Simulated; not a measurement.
# The cluster Na4H5: removing and adding an electron, part 2 of 3

Aim: the energy of removing and adding an electron for the cluster Na4H5, by energy differences, and how well orbital energies stand in for it.

Gaussian basis; as each input shows. Earlier steps stand in the parts before.

### Step 12. Relaxing the charge -1 singlet

in.yaml

```yaml
crystal:
  periodic: [false, false, false]
  atoms:
    - {symbol: Na, position_ang: [-3.126220, 0.653057, -0.752929]}
    - {symbol: Na, position_ang: [-0.291849, -1.101846, -0.448707]}
    - {symbol: Na, position_ang: [2.811702, 1.213935, 1.259203]}
    - {symbol: Na, position_ang: [-0.248754, 2.302503, 0.673909]}
    - {symbol: H, position_ang: [2.152910, -1.910634, 0.044216]}
    - {symbol: H, position_ang: [-2.232058, -1.179561, -1.073424]}
    - {symbol: H, position_ang: [2.221376, -2.648986, -0.175926]}
    - {symbol: H, position_ang: [0.914711, 0.389340, 0.410501]}
    - {symbol: H, position_ang: [-2.201819, 2.282201, 0.063157]}
basis:
  gaussian: {orbitals: def2-SVPD}
total_charge: -1
hamiltonian: {xc: pbe, dispersion: d4}
scf: {omitted_lower_state_checks: [starts]}
output: {orbitals: {seedname: orbitals}}
relax: {f_tol: 0.02, max_steps: 100}
```

Run with:

```sh
$ dft run in.yaml --threads 4 --pin off --events-out ev --progress --plain --max-ram 3916MiB
```

The program printed:

```text
Functional definition: PBE
  name "PBE"
  cite "Perdew, Burke & Ernzerhof, Phys. Rev. Lett. 77, 3865 (1996) doi:10.1103/PhysRevLett.77.3865"
  parent pbe
  parameter kappa = 0.804
  parameter beta = 0.06672455060314922
  exchange = pbe_x(kappa = kappa, mu = beta*pi^2/3)
  correlation = pbe_c(beta = beta)
these checks for a lower state are left out or cut short: starts
1100 factors; their error is unknown
mean field evaluation 1: about -17723.0916 eV, gradient 2.0e1 eV
mean field evaluation 2: about -17716.9699 eV, gradient 2.4e1 eV
mean field evaluation 4: about -17725.3537 eV, gradient 4.9e0 eV
mean field evaluation 8: about -17718.9075 eV, gradient 1.3e1 eV
mean field evaluation 16: about -17725.7949 eV, gradient 5.2e-2 eV
mean field -17725.62528572 eV, -651.4047143897 hartree, gradient 5.1e-5 eV, S^2 0.000000; 0 other end points of the search recorded, 0 dependent functions left out
the calculation of the forces begins
reference -17725.62534080 eV, -651.4047164139 hartree; 25, 25 occupied and 87, 87 virtual orbitals, 1100 factors
relax step   1: F+E_penalty+E_count = -17725.94557363 eV  Δ(F+E_penalty+E_count) = +0.000e0 eV  max|allowed force component| = 2.660e-1 eV/Å  Δτ_max = 0.0000 Å  (61 SCF iters, accepted)
these checks for a lower state are left out or cut short: starts, cluster_reference, orbital_swaps, neighbouring_geometries, increment
1100 factors; their error is unknown
mean field -17725.66230501 eV, -651.4060748237 hartree, gradient 2.3e-5 eV, S^2 0.000000; 0 other end points of the search recorded, 0 dependent functions left out
the calculation of the forces begins
reference -17725.66236153 eV, -651.4060769007 hartree; 25, 25 occupied and 87, 87 virtual orbitals, 1100 factors
relax step   2: F+E_penalty+E_count = -17725.98781857 eV  Δ(F+E_penalty+E_count) = -4.224e-2 eV  max|allowed force component| = 1.595e-1 eV/Å  Δτ_max = 0.1940 Å  (43 SCF iters, accepted)
these checks for a lower state are left out or cut short: starts, cluster_reference, orbital_swaps, neighbouring_geometries, increment
1100 factors; their error is unknown
mean field evaluation 32: about -17725.6802 eV, gradient 9.0e-2 eV
mean field -17725.68125771 eV, -651.4067713225 hartree, gradient 4.8e-6 eV, S^2 0.000000; 0 other end points of the search recorded, 0 dependent functions left out
the calculation of the forces begins
reference -17725.68131406 eV, -651.4067733933 hartree; 25, 25 occupied and 87, 87 virtual orbitals, 1100 factors
relax step   3: F+E_penalty+E_count = -17726.00551807 eV  Δ(F+E_penalty+E_count) = -1.770e-2 eV  max|allowed force component| = 1.237e-1 eV/Å  Δτ_max = 0.0836 Å  (52 SCF iters, accepted)
[... from here on, the SCF cycles and remarks between the steps are left out ...]
relax step   4: F+E_penalty+E_count = -17726.02590590 eV  Δ(F+E_penalty+E_count) = -2.039e-2 eV  max|allowed force component| = 3.515e-1 eV/Å  Δτ_max = 0.1991 Å  (46 SCF iters, accepted)
relax step   5: F+E_penalty+E_count = -17726.04506476 eV  Δ(F+E_penalty+E_count) = -1.916e-2 eV  max|allowed force component| = 3.598e-1 eV/Å  Δτ_max = 0.1043 Å  (42 SCF iters, accepted)
relax step   6: F+E_penalty+E_count = -17726.08443714 eV  Δ(F+E_penalty+E_count) = -3.937e-2 eV  max|allowed force component| = 1.095e-1 eV/Å  Δτ_max = 0.2000 Å  (33 SCF iters, accepted)
relax step   7: F+E_penalty+E_count = -17726.12240152 eV  Δ(F+E_penalty+E_count) = -3.796e-2 eV  max|allowed force component| = 7.824e-2 eV/Å  Δτ_max = 0.1952 Å  (31 SCF iters, accepted)
relax step   8: F+E_penalty+E_count = -17726.15092935 eV  Δ(F+E_penalty+E_count) = -2.853e-2 eV  max|allowed force component| = 1.437e-1 eV/Å  Δτ_max = 0.1955 Å  (30 SCF iters, accepted)
relax step   9: F+E_penalty+E_count = -17726.19485060 eV  Δ(F+E_penalty+E_count) = -4.392e-2 eV  max|allowed force component| = 9.495e-2 eV/Å  Δτ_max = 0.1928 Å  (30 SCF iters, accepted)
relax step  10: F+E_penalty+E_count = -17726.23377243 eV  Δ(F+E_penalty+E_count) = -3.892e-2 eV  max|allowed force component| = 1.557e-1 eV/Å  Δτ_max = 0.1945 Å  (30 SCF iters, accepted)
relax step  11: F+E_penalty+E_count = -17726.27135613 eV  Δ(F+E_penalty+E_count) = -3.758e-2 eV  max|allowed force component| = 2.204e-1 eV/Å  Δτ_max = 0.1949 Å  (29 SCF iters, accepted)
relax step  12: F+E_penalty+E_count = -17726.29984503 eV  Δ(F+E_penalty+E_count) = -2.849e-2 eV  max|allowed force component| = 2.411e-1 eV/Å  Δτ_max = 0.1926 Å  (29 SCF iters, accepted)
relax step  13: F+E_penalty+E_count = -17726.25453882 eV  Δ(F+E_penalty+E_count) = +4.531e-2 eV  max|allowed force component| = 1.947e-1 eV/Å  Δτ_max = 0.1941 Å  (30 SCF iters, rejected (line search))
relax step  14: F+E_penalty+E_count = -17726.31325194 eV  Δ(F+E_penalty+E_count) = -1.341e-2 eV  max|allowed force component| = 1.327e-1 eV/Å  Δτ_max = 0.0970 Å  (29 SCF iters, accepted)
relax step  15: F+E_penalty+E_count = -17726.32066982 eV  Δ(F+E_penalty+E_count) = -7.418e-3 eV  max|allowed force component| = 1.152e-1 eV/Å  Δτ_max = 0.0962 Å  (30 SCF iters, accepted)
relax step  16: F+E_penalty+E_count = -17726.32241681 eV  Δ(F+E_penalty+E_count) = -1.747e-3 eV  max|allowed force component| = 2.006e-1 eV/Å  Δτ_max = 0.1294 Å  (30 SCF iters, accepted)
relax step  17: F+E_penalty+E_count = -17726.31335842 eV  Δ(F+E_penalty+E_count) = +9.058e-3 eV  max|allowed force component| = 1.477e-1 eV/Å  Δτ_max = 0.0704 Å  (29 SCF iters, rejected (line search))
relax step  18: F+E_penalty+E_count = -17726.32600819 eV  Δ(F+E_penalty+E_count) = -3.591e-3 eV  max|allowed force component| = 5.124e-2 eV/Å  Δτ_max = 0.0343 Å  (28 SCF iters, accepted)
relax step  19: F+E_penalty+E_count = -17726.32770323 eV  Δ(F+E_penalty+E_count) = -1.695e-3 eV  max|allowed force component| = 3.545e-2 eV/Å  Δτ_max = 0.0460 Å  (29 SCF iters, accepted)
relax step  20: F+E_penalty+E_count = -17726.32593429 eV  Δ(F+E_penalty+E_count) = +1.769e-3 eV  max|allowed force component| = 7.326e-2 eV/Å  Δτ_max = 0.0521 Å  (30 SCF iters, rejected (line search))
relax step  21: F+E_penalty+E_count = -17726.32877943 eV  Δ(F+E_penalty+E_count) = -1.076e-3 eV  max|allowed force component| = 2.149e-2 eV/Å  Δτ_max = 0.0257 Å  (29 SCF iters, accepted)
relax step  22: F+E_penalty+E_count = -17726.33051029 eV  Δ(F+E_penalty+E_count) = -1.731e-3 eV  max|allowed force component| = 2.820e-2 eV/Å  Δτ_max = 0.0731 Å  (29 SCF iters, accepted)
relax step  23: F+E_penalty+E_count = -17726.33219920 eV  Δ(F+E_penalty+E_count) = -1.689e-3 eV  max|allowed force component| = 5.023e-2 eV/Å  Δτ_max = 0.1120 Å  (30 SCF iters, accepted)
relax step  24: F+E_penalty+E_count = -17726.33323226 eV  Δ(F+E_penalty+E_count) = -1.033e-3 eV  max|allowed force component| = 1.243e-1 eV/Å  Δτ_max = 0.1647 Å  (30 SCF iters, accepted)
relax step  25: F+E_penalty+E_count = -17726.33403784 eV  Δ(F+E_penalty+E_count) = -8.056e-4 eV  max|allowed force component| = 1.479e-1 eV/Å  Δτ_max = 0.1515 Å  (29 SCF iters, accepted)
relax step  26: F+E_penalty+E_count = -17726.33461961 eV  Δ(F+E_penalty+E_count) = -5.818e-4 eV  max|allowed force component| = 6.182e-2 eV/Å  Δτ_max = 0.0234 Å  (28 SCF iters, accepted)
relax step  27: F+E_penalty+E_count = -17726.33482154 eV  Δ(F+E_penalty+E_count) = -2.019e-4 eV  max|allowed force component| = 1.406e-2 eV/Å  Δτ_max = 0.0168 Å  (29 SCF iters, accepted)
these checks for a lower state are left out or cut short: starts, cluster_reference, orbital_swaps, neighbouring_geometries, increment
1100 factors; their error is unknown
mean field -17725.99737019 eV, -651.4183882418 hartree, gradient 1.6e-5 eV, S^2 0.000000; 0 other end points of the search recorded, 0 dependent functions left out
the calculation of the forces begins
reference -17725.99744681 eV, -651.4183910576 hartree; 25, 25 occupied and 87, 87 virtual orbitals, 1100 factors
relax step  28: F+E_penalty+E_count = -17726.33487568 eV  Δ(F+E_penalty+E_count) = -5.414e-5 eV  max|allowed force component| = 1.327e-2 eV/Å  Δτ_max = 0.0258 Å  (30 SCF iters, accepted)
these checks for a lower state are left out or cut short: starts
1100 factors; their error is unknown
mean field -17725.99737019 eV, -651.4183882418 hartree, gradient 1.6e-5 eV, S^2 0.000000; 0 other end points of the search recorded, 0 dependent functions left out
the calculation of the forces begins
reference -17725.99744681 eV, -651.4183910576 hartree; 25, 25 occupied and 87, 87 virtual orbitals, 1100 factors
Total energy: -17726.33495230 eV, -651.4307941556 hartree
Atom 0 at    -2.298644     0.604247    -0.510605 Å, force     0.000853    -0.000528    -0.000003 eV/Å
Atom 1 at    -0.754395    -1.870505    -0.841665 Å, force     0.000345     0.001533     0.000692 eV/Å
Atom 2 at     3.730211     3.028357     2.118066 Å, force    -0.013269    -0.003524    -0.005000 eV/Å
Atom 3 at     0.261298     1.921649     0.708855 Å, force     0.012838     0.001988     0.004431 eV/Å
Atom 4 at     1.651363    -1.922581    -0.109176 Å, force    -0.005107     0.007949     0.000938 eV/Å
Atom 5 at    -2.715969    -1.420811    -1.310423 Å, force    -0.000865    -0.000025    -0.000071 eV/Å
Atom 6 at     1.920596    -2.635951    -0.263616 Å, force     0.004468    -0.009112    -0.001513 eV/Å
Atom 7 at     0.019137    -0.163595    -0.030039 Å, force     0.000994     0.001541     0.000445 eV/Å
Atom 8 at    -1.813597     2.459198     0.238603 Å, force    -0.000257     0.000178     0.000080 eV/Å
Dipole moment:    -1.279450    -1.956127    -1.020307 e Å
Checks for a lower state left out: starts
```

Wall time 56 s (4 threads of Arm Neoverse V1, shared host).

Along the way: (the energy doesn't fall at every step)

| step | energy from step 1 (eV) | largest force component (eV/Å) |
| --- | --- | --- |
| 1 | 0.0000 | 0.2660 |
| 2 | -0.0422 | 0.1595 |
| 3 | -0.0599 | 0.1237 |
| 4 | -0.0803 | 0.3515 |
| 5 | -0.0995 | 0.3598 |
| 6 | -0.1389 | 0.1095 |
| 7 | -0.1768 | 0.0782 |
| 8 | -0.2054 | 0.1437 |
| 9 | -0.2493 | 0.0949 |
| 10 | -0.2882 | 0.1557 |
| 11 | -0.3258 | 0.2204 |
| 12 | -0.3543 | 0.2411 |
| 13 | -0.3090 | 0.1947 |
| 14 | -0.3677 | 0.1327 |
| 15 | -0.3751 | 0.1152 |
| 16 | -0.3768 | 0.2006 |
| 17 | -0.3678 | 0.1477 |
| 18 | -0.3804 | 0.0512 |
| 19 | -0.3821 | 0.0354 |
| 20 | -0.3804 | 0.0733 |
| 21 | -0.3832 | 0.0215 |
| 22 | -0.3849 | 0.0282 |
| 23 | -0.3866 | 0.0502 |
| 24 | -0.3877 | 0.1243 |
| 25 | -0.3885 | 0.1479 |
| 26 | -0.3890 | 0.0618 |
| 27 | -0.3892 | 0.0141 |
| 28 | -0.3893 | 0.0133 |

The force was under the threshold of 0.02 eV/Å already at step 27, but the program went on to step 28.


| bond | before (Å) | after (Å) | change (Å) |
| --- | --- | --- | --- |
| Na3–H8 | 2.236 | 5.346 | +3.110 |
| Na1–H8 | 4.213 | 2.488 | -1.725 |
| Na3–Na4 | 3.301 | 3.904 | +0.604 |
| Na1–Na4 | 3.611 | 3.127 | -0.484 |
| Na1–Na2 | 3.348 | 2.936 | -0.412 |
| Na1–H6 | 2.064 | 2.217 | +0.153 |
| Na4–H9 | 2.046 | 2.194 | +0.148 |
| Na2–H5 | 2.622 | 2.515 | -0.106 |

Contacts that opened: Na2–Na4 3.58 to 4.22 Å, Na3–H8 2.24 to 5.35 Å.

### Step 13. Charge -1 singlet, PBE0-D4/def2-TZVPD

in.yaml

```yaml
crystal:
  periodic: [false, false, false]
  atoms:
    - {symbol: Na, position_ang: [-2.298644, 0.604247, -0.510605]}
    - {symbol: Na, position_ang: [-0.754395, -1.870505, -0.841665]}
    - {symbol: Na, position_ang: [3.730211, 3.028357, 2.118066]}
    - {symbol: Na, position_ang: [0.261298, 1.921649, 0.708855]}
    - {symbol: H, position_ang: [1.651363, -1.922581, -0.109176]}
    - {symbol: H, position_ang: [-2.715969, -1.420811, -1.310423]}
    - {symbol: H, position_ang: [1.920596, -2.635951, -0.263616]}
    - {symbol: H, position_ang: [0.019137, -0.163595, -0.030039]}
    - {symbol: H, position_ang: [-1.813597, 2.459198, 0.238603]}
basis:
  gaussian: {orbitals: def2-TZVPD, initial_orbitals: start.molden}
total_charge: -1
hamiltonian: {xc: pbe0, dispersion: d4}
scf: {omitted_lower_state_checks: [starts]}
output: {orbitals: {seedname: orbitals}}
```

The command is unchanged.

The program printed (excerpt; [...] marks lines left out):

```text
Functional definition: PBE0
  name "PBE0"
  cite "Adamo & Barone, J. Chem. Phys. 110, 6158 (1999) doi:10.1063/1.478522"
  cite "Perdew, Burke & Ernzerhof, Phys. Rev. Lett. 77, 3865 (1996) doi:10.1103/PhysRevLett.77.3865"
  parent pbe
[...]
1575 factors; their error is unknown
[...]
mean field -17734.38240205 eV, -651.7265324792 hartree, gradient 1.3e-5 eV, S^2 0.000000; 0 other end points of the search recorded, 0 dependent functions left out
reference -17734.38247947 eV, -651.7265353242 hartree; 25, 25 occupied and 160, 160 virtual orbitals, 1575 factors
Total energy: -17734.67748323 eV, -651.7373765127 hartree
Checks for a lower state left out: starts
```

It took 3.6 s on 4 threads of Arm Neoverse V1, shared host.

HOMO 0.04 eV, LUMO 1.42 eV. Doubts: highest occupied level lies above zero.

[end of part 2 of 3]
